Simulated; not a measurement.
**BH2+ (singlet): trial inputs and their diagnosis at angle H2–B1–H3 = 156.1°**

3 inputs are run for BH2+ (singlet) as typed; the log has to tell whether the result can be used and what must change.

Program: an electronic-structure code, Gaussian basis. Level of theory: the settings change from run to run. These are calculated values, not measurements.

7 further runs of the same task are left out: 1 for a known fault of the program, 4 that didn't finish, 2 set aside as unsound or not needed.

### 1 The geometry

The geometry derives from a PBE0/def2-TZVP stationary point (not a proven minimum). One angle is set to the value named; bond lengths are kept.

3 atoms, charge 1, spin multiplicity 1.

Atoms are counted from 1 here; the program's logs count them from 0.

Bond lengths: B1–H2 1.179 Å, B1–H3 1.179 Å. Angles: H2–B1–H3 156.1°.

### 2 Attempt 1

The input, in.yaml:

```yaml
crystal:
  periodic: [false, false, false]
  atoms:
    - {symbol: B, position_ang: [-0.038372, 0.000000, 0.000000]}
    - {symbol: H, position_ang: [0.205787, 0.000000, -1.153627]}
    - {symbol: H, position_ang: [0.205787, 0.000000, 1.153627]}
basis:
  gaussian: {orbitals: "6-31++G**"}
total_charge: 1
correlation: {method: fic_mrcisd_q, electrons: valence, active_space: {window: {electrons: 2, orbitals: 2}, states: [{multiplicity: 1, weights: [1, 1, 1, 1, 1, 1, 1, 1, 1, 1, 1, 1, 1, 1, 1, 1, 1, 1, 1, 1, 1, 1, 1, 1, 1, 1, 1, 1, 1, 1]}]}}
```

Run with:

```bash
dft run in.yaml --threads 1 --pin off --events-out ev --progress --plain --max-ram 2393MiB
```

The log of the run:

```text
Functional definition: HF
  name "HF"
  cite "Fock, Z. Phys. 61, 126 (1930) doi:10.1007/BF01340294"
  parent pbe
  exchange = exact_x
  correlation = 0
482 factors; integrals over basis functions are off by at most 1.8e-7 eV
mean field evaluation 1: about -692.6571 eV, gradient 8.1e0 eV
mean field evaluation 2: about -692.6555 eV, gradient 8.1e0 eV
mean field evaluation 4: about -692.9619 eV, gradient 1.8e-1 eV
mean field evaluation 8: about -692.9622 eV, gradient 2.0e-4 eV
mean field -692.96215755 eV, -25.4658895832 hartree, gradient 6.8e-7 eV, S^2 0.000000; 0 other end points of the search recorded, 0 dependent functions left out
reference -692.96215755 eV, -25.4658895832 hartree; 3, 3 occupied and 28, 28 virtual orbitals, 482 factors
Error: 30 states are sought, and the space of determinants holds 3 states of this symmetry and spin
```

Run time: 0.74 s. Hardware: 1 thread of Intel Xeon at 2.50GHz, shared host.

**Diagnosis.** The run stopped with an error. The list of states asked for (weights, spin or count) can't be met. Fix: mend what the message names.

### 3 Attempt 2

The input, in.yaml:

```yaml
crystal:
  periodic: [false, false, false]
  atoms:
    - {symbol: B, position_ang: [0.505787, 0.000000, -0.853627]}
    - {symbol: H, position_ang: [0.205787, 0.000000, -1.153627]}
    - {symbol: H, position_ang: [0.205787, 0.000000, 1.153627]}
basis:
  gaussian: {orbitals: def2-SVPD}
total_charge: 1
correlation: {method: sc_nevpt2, electrons: valence, active_space: {window: {electrons: 4, orbitals: 5}, states: [{multiplicity: 1, weights: [1, 1]}], root: 1}}
output: {forces: true}
```

The command is unchanged.

The log of the run:

```text
Functional definition: HF
  name "HF"
  cite "Fock, Z. Phys. 61, 126 (1930) doi:10.1007/BF01340294"
  parent pbe
  exchange = exact_x
  correlation = 0
568 factors; integrals over basis functions are off by at most 1.6e-7 eV
mean field evaluation 1: about -643.8235 eV, gradient 1.3e1 eV
mean field evaluation 2: about -643.8234 eV, gradient 1.3e1 eV
mean field evaluation 4: about -644.6695 eV, gradient 8.0e-1 eV
mean field evaluation 8: about -644.6743 eV, gradient 3.6e-4 eV
a density is far from that of the atoms, so the factors are made again for it
595 factors; integrals over basis functions are off by at most 2.1e-7 eV
mean field evaluation 16: about -644.6214 eV, gradient 3.2e0 eV
mean field -644.67431164 eV, -23.6913439770 hartree, gradient 8.5e-7 eV, S^2 0.000000; 1 other end points of the search recorded, 0 dependent functions left out; unrestricted orbitals would lower it
reference -644.67431164 eV, -23.6913439770 hartree; 3, 3 occupied and 33, 33 virtual orbitals, 595 factors
state -646.55756017 eV, -23.7605520838 hartree
state -642.47291846 eV, -23.6104442697 hartree
state -646.55756017 eV, -23.7605520838 hartree; corrected -647.23122865 eV, -23.7853089437 hartree
state -642.47291846 eV, -23.6104442697 hartree; corrected -643.29256398 eV, -23.6405656871 hartree
the calculation of the forces begins
Total energy: -643.29256398 eV, -23.6405656871 hartree
Atom 0 at     0.505787     0.000000    -0.853627 Å, force   173.304419     0.000000   174.052491 eV/Å
Atom 1 at     0.205787     0.000000    -1.153627 Å, force  -173.401687    -0.000000  -172.068792 eV/Å
Atom 2 at     0.205787     0.000000     1.153627 Å, force     0.097268     0.000000    -1.983700 eV/Å
Dipole moment:     0.216180     0.000000     0.538634 e Å
```

Wall time 3.5 s (1 thread of Intel Xeon at 2.50GHz, shared host).

**Diagnosis.** The run converged, which proves nothing about the input. One atom lies on top of another. The shortest distance is 0.42 Å, against 1.18 Å in the geometry of step 1. Its energy belongs to another geometry. Cure: restore its position.

### 4 Attempt 3

The input, in.yaml:

```yaml
crystal:
  periodic: [false, false, false]
  atoms:
    - {symbol: B, position_ang: [-0.020306, 0.000000, 0.000000]}
    - {symbol: H, position_ang: [0.108902, 0.000000, -0.610499]}
    - {symbol: H, position_ang: [0.108902, 0.000000, 0.610499]}
basis:
  gaussian: {orbitals: pcseg-2}
total_charge: 1
magnetization: {spin_polarized: true, initial_magnetization: 0}
hamiltonian: {xc: {name: r2SCAN}}
correlation: {method: ccsd_t, electrons: outside_noble_gas, diis_vectors: 12}
```

Launched as before.

The log of the run:

```text
Functional definition: r2SCAN
  name "r2SCAN"
  cite "Furness, Kaplan, Ning, Perdew & Sun, J. Phys. Chem. Lett. 11, 8208 (2020) doi:10.1021/acs.jpclett.0c02405"
  cite "Furness, Kaplan, Ning, Perdew & Sun, J. Phys. Chem. Lett. 11, 9248 (2020) doi:10.1021/acs.jpclett.0c03077"
  parent r2scan
  parameter k0 = 0.174
  parameter k1 = 0.065
  parameter a1 = 4.9479
  exchange = r2scan_x(k0 = k0, k1 = k1, a1 = a1)
  correlation = r2scan_c
319 factors; integrals over basis functions are off by at most 6.1e-4 eV
mean field evaluation 1: about -669.7014 eV, gradient 2.3e1 eV
mean field evaluation 2: about -669.7015 eV, gradient 2.3e1 eV
mean field evaluation 4: about -671.9617 eV, gradient 7.9e-1 eV
mean field evaluation 8: about -671.9643 eV, gradient 6.3e-4 eV
mean field -671.96431022 eV, -24.6942329268 hartree, gradient 7.4e-6 eV, S^2 0.000000; 0 other end points of the search recorded, 0 dependent functions left out
1 core orbitals not correlated: weight in the atoms' cores, before any rotation towards them, 1.000 or more for the frozen orbitals, at most 0.000 for the correlated occupied ones
reference -668.29237150 eV, -24.5592916678 hartree; 2, 2 occupied and 55, 55 virtual orbitals, 319 factors
second order -1.99731885 eV of doubles, -0.02635128 eV of singles
cycle   1  -2.34058158 eV  change   -3.2e-1 eV  update   3.2e-2
cycle   2  -2.45570746 eV  change   -1.2e-1 eV  update   1.1e-2
cycle   3  -2.45687491 eV  change   -1.2e-3 eV  update   2.2e-3
cycle   4  -2.45698059 eV  change   -1.1e-4 eV  update   5.1e-4
cycle   5  -2.45687213 eV  change    1.1e-4 eV  update   1.6e-4
cycle   6  -2.45691245 eV  change   -4.0e-5 eV  update   3.1e-5
cycle   7  -2.45691812 eV  change   -5.7e-6 eV  update   5.3e-6
cycle   8  -2.45691563 eV  change    2.5e-6 eV  update   1.5e-6
perturbative correction -0.02144232 eV, -0.0007879906 hartree
Total energy: -670.77072945 eV, -24.6503696425 hartree
```

Wall time 4.7 s (1 thread of Intel Xeon at 2.50GHz, shared host).

**Diagnosis.** The run converged, which proves nothing about the input. The coordinates are scaled by the bohr-ångström factor. The shortest distance is 0.62 Å, against 1.18 Å in the geometry of step 1. Its energy belongs to another geometry. Fix: restore the coordinates in ångström.

### 5 Summary

```
attempt                    level                ended                                                               cause    time
      1  MRCISD+Q(2,2)/6-31++G**  stopped by an error  the list of states asked for (weights, spin or count) can't be met  0.74 s
      2    NEVPT2(4,5)/def2-SVPD            converged                                     one atom lies on top of another   3.5 s
      3          CCSD(T)/pcseg-2            converged              the coordinates are scaled by the bohr-ångström factor   4.7 s
```

1 stopped by an error, 2 converged. The input that converges on a wrong geometry or spin is the dangerous one: no error points at it, so geometry and ⟨S²⟩ have to be checked.
